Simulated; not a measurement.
Ba:
```yaml
crystal:
  lattice:
    - [-2.37562, 2.37562, 2.37562]
    - [2.37562, -2.37562, 2.37562]
    - [2.37562, 2.37562, -2.37562]
  atoms:
    - { symbol: Ba, position: [0.00000, 0.00000, 0.00000] }
```

Relaxed with LDA. Special points in fractions of this cell's reciprocal vectors: Γ (0.000, 0.000, 0.000); H (0.500, -0.500, 0.500); N (0.000, 0.000, 0.500); P (0.250, 0.250, 0.250).

Task: List the band energies nearest the Fermi level at these points for LDA (plane waves, PAW).

Result: In eV from the Fermi level; about four levels below and three above (degenerate sets whole), none deeper than 8.9 eV; points with the same levels are listed once.

```
k        below           above
-  -----------  --------------
Γ        -2.81  1.95 1.95 1.95
H  -0.77 -0.77  4.62 4.62 4.62
N        -1.02  0.62 1.85 3.66
P            –  0.70 0.70 0.70
```

Space group Im-3m (bcc (W type)). Symmetry was held in the LDA relaxation. The volume lies 14 % below the measured one (static lattice; 0 K; as given in Gábor I. Csonka, John P. Perdew, Adrienn Ruzsinszky et al., Physical Review B (2009), arXiv:0903.4037). Scalar-relativistic: spin–orbit coupling is off unless named, which matters more the heavier the elements.

Potentials: the later of the program's two PAW sets.
